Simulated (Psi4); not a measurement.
# OCS (carbonyl sulfide): TPSSh/def2-TZVP

What is the vertical singlet–triplet gap of OCS (carbonyl sulfide) at TPSSh/def2-TZVP? 

The calculation is run with Psi4 1.11.

**The experiment to reproduce.**

From NIST CCCBDB, for the gas: dipole moment 0.71 D.

How close the calculation comes is told below.

### Step 1. Starting point

The species is OCS (3 atoms), meant as a singlet with charge 0. SMILES: `O=C=S`. The shape is that of a PBE0-D4/def2-TZVP optimisation.

Bond lengths: O1–C2 1.152 Å, C2–S3 1.558 Å. Angles: O1–C2–S3 180.0°.

### Step 2. The energy at TPSSh/def2-TZVP

cos.xyz

```xyz
3
COS
O      0.921990     0.684410     0.582150
C      0.096740     0.071800     0.061080
S     -1.018720    -0.756210    -0.643230
```

job.py

```python
import psi4

psi4.set_memory(1600000000)
psi4.set_num_threads(1)
psi4.core.set_output_file('run.log', False)

with open('cos.xyz') as f:
    atoms = ''.join(f.readlines()[2:])
molecule = psi4.geometry('0 1\n' + atoms + 'symmetry c1\nno_reorient\nno_com')

options = {'basis': 'def2-TZVP', 'puream': True, 'e_convergence': 1e-09, 'd_convergence': 1e-08, 'scf_type': 'pk', 'dft_radial_points': 99, 'dft_spherical_points': 590}
psi4.set_options(options)

result, w = psi4.energy('tpssh', return_wfn=True)
psi4.oeprop(w, 'LOWDIN_CHARGES', 'WIBERG_LOWDIN_INDICES', 'MAYER_INDICES', title='TPSSH')
print(f'total energy {result:.8f} hartree = {result * 27.211386:.5f} eV')
for k, v in sorted(psi4.core.scalar_variables().items()):
    print(f'{k:45s} {v:18.10f}')
```

On the command line:

```console
python job.py
```

run.log:

```text
[...]
  Running in c1 symmetry.
[...]
  Nuclear repulsion =   79.654995893813862
[...]
  Multiplicity = 1
[...]
  Nalpha       = 15
  Nbeta        = 15
[...]
    Number of basis functions: 99
[...]
   @RKS iter   1:  -511.43848338430382   -1.27346e-01   6.99939e-03 ADIIS/DIIS
[...]
   @RKS iter  11:  -511.62011171509874   -6.30962e-12   3.79649e-09 DIIS
[...]
    Orbital Energies [Eh]
    ---------------------
    Doubly Occupied:
       1A    -88.748122     2A    -19.138269     3A    -10.265666
       4A     -7.895645     5A     -5.846104     6A     -5.839531
       7A     -5.839531     8A     -1.120632     9A     -0.801617
      10A     -0.532742    11A     -0.462308    12A     -0.462308
      13A     -0.456486    14A     -0.293901    15A     -0.293901
[...]
  @RKS Final Energy:  -511.62011171509874
   => Energetics <=
    Nuclear Repulsion Energy =             79.6549958938138616
    One-Electron Energy =                -862.1010061248572356
    Two-Electron Energy =                 306.6808533187920034
    DFT Exchange-Correlation Energy =     -35.8549548028473879
    Empirical Dispersion Energy =           0.0000000000000000
    VV10 Nonlocal Energy =                  0.0000000000000000
    Total Energy =                       -511.6201117150987443
[...]
 Multipole Moments:
 ------------------------------------------------------------------------------------
     Multipole            Electronic (a.u.)      Nuclear  (a.u.)        Total (a.u.)
 ------------------------------------------------------------------------------------
 L = 1.  Multiply by 2.5417464519 to convert [e a0] to [Debye]
 Dipole X            :         15.5833227          -15.7662874           -0.1829647
 Dipole Y            :         11.5677819          -11.7036030           -0.1358211
 Dipole Z            :          9.8395517           -9.9550772           -0.1155255
 Magnitude           :                                                    0.2554792
[...]
```

Standard output:

```text
total energy -511.62011172 hartree = -13921.89235 eV
CURRENT ENERGY                                   -511.6201117151
CURRENT REFERENCE ENERGY                         -511.6201117151
DD SOLVATION ENERGY                                 0.0000000000
DFT FUNCTIONAL TOTAL ENERGY                      -511.6201117151
DFT TOTAL ENERGY                                 -511.6201117151
DFT VV10 ENERGY                                     0.0000000000
DFT XC ENERGY                                     -35.8549548028
GRID ELECTRONS ALPHA                               14.9999999970
GRID ELECTRONS BETA                                14.9999999970
GRID ELECTRONS TOTAL                               29.9999999940
NUCLEAR REPULSION ENERGY                           79.6549958938
ONE-ELECTRON ENERGY                              -862.1010061249
PCM POLARIZATION ENERGY                             0.0000000000
PE ENERGY                                           0.0000000000
SCF ITERATION ENERGY                             -511.6201117151
SCF ITERATIONS                                     11.0000000000
SCF TOTAL ENERGY                                 -511.6201117151
TWO-ELECTRON ENERGY                               306.6808533188
XC GRID RADIAL POINTS                              99.0000000000
XC GRID SPHERICAL POINTS                          590.0000000000
XC GRID TOTAL POINTS                           165484.0000000000
```

Run time: 13 s. Hardware: 1 thread of Intel Xeon 6975P-C (Granite Rapids), shared host; peak memory 0.73 GiB.

### Step 3. The triplet: energy and gradient at UTPSSh/def2-TZVP

cos.in

```
memory 1.6 GB

molecule {
  0 3
  O      0.921990     0.684410     0.582150
  C      0.096740     0.071800     0.061080
  S     -1.018720    -0.756210    -0.643230
  symmetry c1
  no_reorient
  no_com
}

set {
  basis def2-TZVP
  reference uks
  puream true
  e_convergence 1e-09
  d_convergence 1e-08
  scf_type pk
  dft_radial_points 99
  dft_spherical_points 590
  maxiter 100
}

result, w = gradient('tpssh', return_wfn=True)
oeprop(w, 'DIPOLE', 'WIBERG_LOWDIN_INDICES', 'MULLIKEN_CHARGES', title='TPSSH')
```

On the command line:

```console
psi4 -i cos.in -o cos.out -n 1
```

cos.out (excerpt; [...] marks lines left out):

```text
[...]
  Running in c1 symmetry.
[...]
  Nuclear repulsion =   79.654995893813862
[...]
  Multiplicity = 3
[...]
  Nalpha       = 16
  Nbeta        = 14
[...]
    Number of basis functions: 99
[...]
   @UKS iter   1:  -511.21404430553002    9.70931e-02   7.38323e-03 ADIIS/DIIS
[...]
   @UKS iter  13:  -511.43734736050340   -1.08002e-11   6.04465e-09 DIIS
[...]
   @S^2 Observed:                2.008973877E+00
[...]
  @UKS Final Energy:  -511.43734736050340
   => Energetics <=
    Nuclear Repulsion Energy =             79.6549958938138616
    One-Electron Energy =                -861.7946569647340311
    Two-Electron Energy =                 306.6010745979817784
    DFT Exchange-Correlation Energy =     -35.8987608875649897
    Empirical Dispersion Energy =           0.0000000000000000
    VV10 Nonlocal Energy =                  0.0000000000000000
    Total Energy =                       -511.4373473605033951
[...]
  -Total Gradient:
     Atom            X                  Y                   Z
    ------   -----------------  -----------------  -----------------
       1       -0.084493624429    -0.062726137430    -0.053350138353
       2        0.034885931278     0.025904950110     0.022027557882
       3        0.049612663862     0.036824875654     0.031325718961
[...]
 Multipole Moments:
 ------------------------------------------------------------------------------------
     Multipole            Electronic (a.u.)      Nuclear  (a.u.)        Total (a.u.)
 ------------------------------------------------------------------------------------
 L = 1.  Multiply by 2.5417464519 to convert [e a0] to [Debye]
 Dipole X            :         15.3323037          -15.7662874           -0.4339837
 Dipole Y            :         11.3814579          -11.7036030           -0.3221451
 Dipole Z            :          9.6810567           -9.9550772           -0.2740205
 Magnitude           :                                                    0.6059757
[...]
  Mulliken Charges: (a.u.)
   Center  Symbol    Alpha    Beta     Spin     Total
       1     O     4.26310  3.83035  0.43275 -0.09344
       2     C     3.25833  2.70457  0.55377  0.03710
       3     S     8.47857  7.46509  1.01348  0.05634
   Total alpha = 16.00000, Total beta = 14.00000, Total charge = -0.00000
  Wiberg Bond Indices using Orthogonal Lowdin Orbitals:
  Total Bond Index:
  Irrep: 1 Size: 3 x 3
[...]
```

Run time: 26 s. Hardware: 1 thread of Intel Xeon 6975P-C (Granite Rapids), shared host; peak memory 0.73 GiB.

### Step 4. Summary of results

At TPSSh/def2-TZVP:

| quantity | value |
| --- | --- |
| singlet: total energy | -511.62011 Eh |
| singlet: dipole moment | 0.65 D |
| singlet: HOMO energy | -8.00 eV |
| singlet: LUMO energy | -1.30 eV |
| singlet: HOMO–LUMO gap | 6.69 eV |
| triplet: total energy | -511.43735 Eh |
| triplet: dipole moment | 1.54 D |
| triplet: HOMO energy (highest over α and β) | -2.96 eV |
| triplet: ⟨S²⟩ | 2.009 |
| triplet: largest force on an atom | 6.067 eV/Å |
| vertical energy of the triplet above the singlet | 4.973 eV |

**Reading.** At this shape the triplet lies 4.97 eV (115 kcal/mol) above the singlet. At TPSSh/def2-TZVP: Experiment gives 0.71 D for the dipole moment (NIST CCCBDB), so the computed value is 0.06 D (9 %) too low. Mulliken charges (triplet) run from -0.09 on O1 to +0.06 on S3.
